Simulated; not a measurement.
Ag₂O:
```cif
data_Ag4O2
_chemical_formula_sum 'Ag4 O2'
_space_group_name_H-M_alt 'P 1'
_space_group_IT_number 1
_cell_length_a 4.81217
_cell_length_b 4.81217
_cell_length_c 4.81217
_cell_angle_alpha 90.000
_cell_angle_beta 90.000
_cell_angle_gamma 90.000
loop_
_space_group_symop_operation_xyz
  'x, y, z'
loop_
_atom_site_label
_atom_site_type_symbol
_atom_site_fract_x
_atom_site_fract_y
_atom_site_fract_z
_atom_site_occupancy
Ag1 Ag 0.75000 0.75000 0.75000 1
Ag2 Ag 0.75000 0.25000 0.25000 1
Ag3 Ag 0.25000 0.25000 0.75000 1
Ag4 Ag 0.25000 0.75000 0.25000 1
O1 O 0.00000 0.00000 0.00000 1
O2 O 0.50000 0.50000 0.50000 1
```

Relaxed with PBE.

**Question.** Which orbitals make up the states near the Fermi level in DFT-PBE with PAW potentials?

**Answer.** Within 0.5 eV of the Fermi level: Ag 4d 50 %, O 2p 32 %, Ag 5s 15 %. Projections are on Löwdin-orthogonalised atomic valence shells; empty p or d shells of many metals are not among them.

**Question.** Tabulate the density of states.

**Answer.** States/eV per cell of 6 atoms, in 0.25 eV bins, energy from the Fermi level.

| E (eV) | total | Ag 4d | O 2p | Ag 5s |
|---|---|---|---|---|
| -6.50 | 0.00 | 0.00 | 0.00 | 0.00 |
| -6.25 | 6.71 | 2.98 | 3.33 | 0.38 |
| -6.00 | 11.15 | 4.79 | 5.69 | 0.63 |
| -5.75 | 2.35 | 1.00 | 1.23 | 0.07 |
| -5.50 | 3.73 | 1.52 | 2.01 | 0.10 |
| -5.25 | 3.46 | 1.47 | 1.84 | 0.05 |
| -5.00 | 3.35 | 1.51 | 1.74 | 0.04 |
| -4.75 | 7.71 | 3.69 | 3.87 | 0.04 |
| -4.50 | 6.68 | 3.14 | 3.40 | 0.03 |
| -4.25 | 2.46 | 1.20 | 1.11 | 0.10 |
| -4.00 | 2.04 | 1.37 | 0.21 | 0.43 |
| -3.75 | 15.28 | 13.28 | 0.30 | 1.66 |
| -3.50 | 12.58 | 11.14 | 0.68 | 0.71 |
| -3.25 | 29.60 | 28.51 | 0.58 | 0.40 |
| -3.00 | 21.69 | 21.20 | 0.15 | 0.26 |
| -2.75 | 29.55 | 29.08 | 0.29 | 0.10 |
| -2.50 | 4.71 | 4.15 | 0.39 | 0.12 |
| -2.25 | 6.42 | 4.40 | 1.40 | 0.50 |
| -2.00 | 6.73 | 4.04 | 1.96 | 0.60 |
| -1.75 | 4.70 | 2.56 | 1.67 | 0.37 |
| -1.50 | 6.47 | 3.45 | 2.26 | 0.61 |
| -1.25 | 2.63 | 1.34 | 0.72 | 0.53 |
| -1.00 | 3.12 | 1.63 | 0.91 | 0.52 |
| -0.75 | 6.90 | 3.59 | 2.08 | 1.15 |
| -0.50 | 5.65 | 2.92 | 1.85 | 0.82 |
| -0.25 | 2.08 | 1.06 | 0.71 | 0.28 |
| 0.00 | 0.30 | 0.15 | 0.09 | 0.05 |
| 0.25 | 0.17 | 0.06 | 0.01 | 0.06 |
| 0.50 | 0.27 | 0.09 | 0.04 | 0.09 |
| 0.75 | 0.38 | 0.12 | 0.07 | 0.13 |
| 1.00 | 0.51 | 0.15 | 0.10 | 0.18 |
| 1.25 | 0.67 | 0.18 | 0.15 | 0.25 |
| 1.50 | 0.90 | 0.22 | 0.21 | 0.35 |
| 1.75 | 1.41 | 0.30 | 0.32 | 0.59 |
| 2.00 | 2.66 | 0.37 | 0.40 | 1.32 |
| 2.25 | 1.65 | 0.20 | 0.27 | 0.76 |
| 2.50 | 2.08 | 0.24 | 0.35 | 0.85 |
| 2.75 | 2.80 | 0.30 | 0.50 | 0.99 |
| 3.00 | 3.23 | 0.26 | 0.50 | 0.85 |
| 3.25 | 1.89 | 0.13 | 0.26 | 0.36 |
| 3.50 | 2.98 | 0.24 | 0.51 | 0.70 |
| 3.75 | 2.20 | 0.17 | 0.37 | 0.61 |
| 4.00 | 1.73 | 0.09 | 0.19 | 0.52 |
| 4.25 | 1.43 | 0.06 | 0.13 | 0.43 |
| 4.50 | 1.08 | 0.04 | 0.10 | 0.38 |
| 4.75 | 2.11 | 0.12 | 0.29 | 0.91 |

Space group Pn-3m. The PBE relaxation kept the symmetry of its start; of distortions, only those at the zone centre were tested. No spin polarisation was allowed. The measured gap is 1.20 eV (photoconductivity; temperature not stated; as given in Jiangang He, Cesare Franchini, Journal of Physics Condensed Matter (2017), arXiv:1706.08159), which this level misses. Spin–orbit coupling is left out wherever it is not named.

Potentials: the later of the program's two PAW sets.
